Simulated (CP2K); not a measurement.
# A workflow on C2HCl3 (trichloroethylene)

Aim: a structure relaxation (MNDO), then the harmonic vibrations of C2HCl3 (trichloroethylene). 

Program for the calculation: CP2K 2026.2.

**Measured values to compare with.**

From CRC Handbook of Chemistry and Physics, for the gas at 298.15 K: heat of formation -2.2 kcal/mol.

The runs below try to reproduce these values; the comparison stands at the end.

### Step 1. The system as given

C2HCl3 has 6 atoms, charge 0, and is taken as a singlet. SMILES: `ClC=C(Cl)Cl`. The shape was changed from the relaxed one by the stated rule. The run starts from this shape.

Bond lengths: Cl1–C2 1.668 Å, C2–C3 1.332 Å, C3–Cl4 1.641 Å, C3–Cl5 1.723 Å, C2–H6 1.128 Å. Angles: Cl1–C2–C3 124.1°, C2–C3–Cl4 124.7°, C2–C3–Cl5 120.7°, Cl4–C3–Cl5 114.6°, Cl1–C2–H6 116.4°, C3–C2–H6 119.5°.

### Step 2. A geometry optimisation at MNDO (run 1)

The input, job.inp:

```
&GLOBAL
  PROJECT_NAME job
  RUN_TYPE GEO_OPT
  PRINT_LEVEL LOW
&END GLOBAL
&FORCE_EVAL
  METHOD Quickstep
  &DFT
    CHARGE 0
    MULTIPLICITY 1
    &QS
      METHOD MNDO
      EPS_DEFAULT 1.0E-10
      &SE
        &COULOMB
          CUTOFF [angstrom] 50
          RC_RANGE [angstrom] 0
        &END COULOMB
        &EXCHANGE
          CUTOFF [angstrom] 50
          RC_RANGE [angstrom] 0
        &END EXCHANGE
      &END SE
    &END QS
    ! no periodic images
    &POISSON
      PERIODIC NONE
      POISSON_SOLVER ANALYTIC
    &END POISSON
    &SCF
      SCF_GUESS ATOMIC
      EPS_SCF 1.0E-07
      MAX_SCF 80
      ADDED_MOS 2
      &DIAGONALIZATION
        ALGORITHM STANDARD
      &END DIAGONALIZATION
      &MIXING
        METHOD DIRECT_P_MIXING
        ALPHA 0.4
      &END MIXING
    &END SCF
    ! extra output
    &PRINT
      &MOMENTS
        PERIODIC F
        REFERENCE COM
        MAX_MOMENT 1
      &END MOMENTS
      &MULLIKEN OFF
      &END MULLIKEN
      &HIRSHFELD OFF
      &END HIRSHFELD
    &END PRINT
  &END DFT
  &SUBSYS
    ! vacuum box
    &CELL
      ABC [angstrom] 12 13.8 13
      PERIODIC NONE
    &END CELL
    &COORD
      UNIT bohr
      Cl    -0.1219818    -3.4970591     1.9950462
      C      0.4895222    -0.5229137     1.1491254
      C     -0.3208056     0.5304518    -0.9881038
      Cl    -2.1137210    -0.8832467    -3.0860494
      Cl     0.4248048     3.6171871    -1.7048202
      H      1.6734753     0.6233167     2.5025624
    &END COORD
    &TOPOLOGY
      &CENTER_COORDINATES
      &END CENTER_COORDINATES
    &END TOPOLOGY
  &END SUBSYS
&END FORCE_EVAL
! ionic moves
&MOTION
  &GEO_OPT
    OPTIMIZER BFGS
    MAX_ITER 100
    MAX_FORCE 1.0E-04
    RMS_FORCE 6.7E-05
  &END GEO_OPT
  &PRINT
    &TRAJECTORY
      &EACH
        GEO_OPT 1
      &END EACH
    &END TRAJECTORY
    &FORCES ON
      &EACH
        GEO_OPT 1
      &END EACH
    &END FORCES
    &RESTART OFF
    &END RESTART
    &RESTART_HISTORY OFF
    &END RESTART_HISTORY
  &END PRINT
&END MOTION
```

The run is started by

```console
$ OMP_NUM_THREADS=1 cp2k.psmp -i job.inp > job.out 2>&1
```

The log of the run, shortened:

```text
CP2K| version string:                                       CP2K version 2026.2
[...]
 GLOBAL| Method name                                                        CP2K
[...]
 GLOBAL| Run type                                                        GEO_OPT
[...]
  *** SCF run converged in    12 steps ***
[...]
 SE_DIPOLE| Moment [Debye]         -0.63785948      -0.41898071      -0.83552880
 SE_DIPOLE| Derivative [a.u.]       0.00000000       0.00000000       0.00000000
 ENERGY| Total FORCE_EVAL ( QS ) energy [hartree]            -49.001205360784404
[...]
```

Wall time 0.38 s (1 thread of Arm Neoverse V2, shared host).

The path in brief:

```csv
step,energy from the first frame kept (eV),largest force (eV/Å)
1,0.0000,1.5927
2,-0.0473,0.4208
3,-0.0503,0.1240
4,-0.0511,0.0561
5,-0.0512,0.0257
6,-0.0513,0.0166
7,-0.0514,0.0121
8,-0.0514,0.0073
9,-0.0514,0.0034
10,-0.0514,0.0034
```

After the run. Bond lengths: Cl1–C2 1.740 Å, C2–C3 1.343 Å, C3–Cl4 1.735 Å, C3–Cl5 1.743 Å, C2–H6 1.089 Å. Angles: Cl1–C2–C3 124.1°, C2–C3–Cl4 125.8°, C2–C3–Cl5 120.9°, Cl4–C3–Cl5 113.3°, Cl1–C2–H6 111.8°, C3–C2–H6 124.1°.

### Step 3. The harmonic vibrations at MNDO (run 2)

The input, job.py:

```python
import numpy as np
from ase import Atoms
from ase.calculators.cp2k import CP2K
from ase.vibrations import Vibrations
from ase.thermochemistry import IdealGasThermo

atoms = Atoms(['Cl', 'C', 'C', 'Cl', 'Cl', 'H'],
              positions=[(6.061926, 4.987391, 7.765551),
                         (6.395508, 6.623093, 7.275822),
                         (5.947492, 7.174773, 6.136333),
                         (4.963074, 6.385043, 4.946420),
                         (6.335289, 8.823518, 5.726589),
                         (7.012167, 7.145454, 8.005615)])
atoms.set_cell([12.0, 13.8, 13.1])
atoms.center()
inp = """
&FORCE_EVAL
 METHOD QUICKSTEP
 &DFT
  &QS
   METHOD MNDO
   EPS_DEFAULT 1.0E-10
   &SE
    &COULOMB
     CUTOFF [angstrom] 50
     RC_RANGE [angstrom] 0
    &END COULOMB
    &EXCHANGE
     CUTOFF [angstrom] 50
     RC_RANGE [angstrom] 0
    &END EXCHANGE
   &END SE
  &END QS
  &POISSON
   PERIODIC NONE
   POISSON_SOLVER ANALYTIC
  &END POISSON
  &SCF
   SCF_GUESS ATOMIC
   EPS_SCF 1.0E-08
   MAX_SCF 80
   ADDED_MOS 2
   &DIAGONALIZATION
    ALGORITHM STANDARD
   &END DIAGONALIZATION
   &MIXING
    METHOD DIRECT_P_MIXING
    ALPHA 0.4
   &END MIXING
  &END SCF
  &PRINT
   &MOMENTS
    PERIODIC F
    REFERENCE COM
    MAX_MOMENT 1
   &END MOMENTS
   &MULLIKEN OFF
   &END MULLIKEN
   &HIRSHFELD OFF
   &END HIRSHFELD
  &END PRINT
 &END DFT
 &SUBSYS
 &END SUBSYS
&END FORCE_EVAL
"""
calculator = CP2K(command="cp2k.psmp -s", label="gas", inp=inp, basis_set=None, basis_set_file=None, potential_file=None, pseudo_potential=None, xc=None, cutoff=None, max_scf=None, charge=None, uks=False,
            force_eval_method=None, print_level="LOW", poisson_solver=None, stress_tensor=False)
atoms.calc = calculator
energy = atoms.get_potential_energy()
print(f"energy {energy:.6f} eV")
vib = Vibrations(atoms, delta=0.005)
vib.run()
vib.summary()
modes = vib.get_energies()[-12:]
thermo = IdealGasThermo(vib_energies=modes, potentialenergy=energy, atoms=atoms, geometry="nonlinear", symmetrynumber=1, spin=0, ignore_imag_modes=True)
thermo.get_gibbs_energy(temperature=298.15, pressure=101325.0)
```

The run is started by

```console
$ OMP_NUM_THREADS=1 python job.py
```

The log of the run:

```text
energy -1333.390609 eV
---------------------
  #    meV     cm^-1
---------------------
  0    0.0i      0.2i
  1    0.0i      0.1i
  2    0.0i      0.0i
  3    0.1       0.7
  4    0.2       1.7
  5    0.3       2.3
  6   19.8     159.3
  7   22.0     177.1
  8   32.2     259.9
  9   49.7     400.5
 10   60.3     486.5
 11   88.9     717.2
 12  114.0     919.4
 13  123.3     994.6
 14  134.6    1086.0
 15  161.7    1303.9
 16  222.0    1790.4
 17  421.3    3398.0
---------------------
Zero-point energy: 0.725 eV
Enthalpy components at T = 298.15 K:
===============================
Enthalpy components at T = 298.15 K:
===============================
E_pot              -1333.391 eV
E_ZPE                  0.725 eV
Cv_trans (0->T)        0.039 eV
Cv_rot (0->T)          0.039 eV
Cv_vib (0->T)          0.067 eV
-------------------------------
U                  -1332.521 eV
===============================
(C_v -> C_p)           0.026 eV
-------------------------------
H                  -1332.496 eV
===============================

Entropy components at T = 298.15 K and P = 101325.0 Pa:
=================================================
{"":15s}{"S":13s}     {"T*S:13s}
S_trans (1 bar)    0.0017587 eV/K        0.524 eV
S_rot              0.0012316 eV/K        0.367 eV
S_elec             0.0000000 eV/K        0.000 eV
S_vib              0.0003833 eV/K        0.114 eV
S (1 bar -> P)    -0.0000011 eV/K       -0.000 eV
-------------------------------------------------
S                  0.0033725 eV/K        1.006 eV
=================================================

Free energy components at T = 298.15 K and P = 101325.0 Pa:
=======================
    H      -1332.496 eV
 -T*S         -1.006 eV
-----------------------
    G      -1333.501 eV
=======================
```

gas.out, shortened:

```text
CP2K| version string:                                       CP2K version 2026.2
[...]
 GLOBAL| Method name                                                        CP2K
[...]
 GLOBAL| Run type                                                   ENERGY_FORCE
[...]
 *** WARNING in qs_kind_types.F:2264 :: Information provided in the input ***
 *** file regarding BASIS for KIND <Cl> will be ignored!                  ***
 *** WARNING in qs_kind_types.F:2264 :: Information provided in the input ***
 *** file regarding BASIS for KIND <C> will be ignored!                   ***
 *** WARNING in qs_kind_types.F:2264 :: Information provided in the input ***
 *** file regarding BASIS for KIND <H> will be ignored!                   ***
[...]
  *** SCF run converged in    24 steps ***
[...]
  *** SCF run converged in    22 steps ***
[...]
 SE_DIPOLE| Moment [Debye]         -0.63811978      -0.42397156      -0.83070019
 SE_DIPOLE| Derivative [a.u.]       0.00000000       0.00000000       0.00000000
 ENERGY| Total FORCE_EVAL ( QS ) energy [hartree]            -49.001203228698024
[...]
 Number of electrons:                                                         30
[...]
     1 P_Mix/Diag. 0.40E+00    0.0     0.00627626       -49.0010744064 -4.90E+01
[...]
    16 DIIS/Diag.  0.29E-07    0.0     0.00000
```

Run time: 2 s. Hardware: 1 thread of Arm Neoverse V2, shared host.

### Step 4. Results

| quantity | value |
| --- | --- |
| run 1, MNDO: total energy at the end | -49.00121 Eh |
| run 1, MNDO: dipole moment | 1.13 D |
| run 1, MNDO: heat of formation | -6.4 kcal/mol |
| run 2, MNDO: total energy | -49.00120 Eh |
| run 2, MNDO: lowest harmonic wavenumber | 159 cm⁻¹ |
| run 2, MNDO: highest harmonic wavenumber | 3398 cm⁻¹ |
| run 2, MNDO: zero-point energy | 70.0 kJ/mol |
| run 2, MNDO: ideal-gas entropy at 298.15 K (symmetry number 1 as used) | 77.8 cal/(mol K) |

In words: The optimisation (run 1, MNDO) took 9 steps. The measured heat of formation at 298 K is -2.2 kcal/mol (CRC Handbook of Chemistry and Physics); the method is off by -4.3 kcal/mol. All 12 modes are real, so the shape is a minimum at this level.
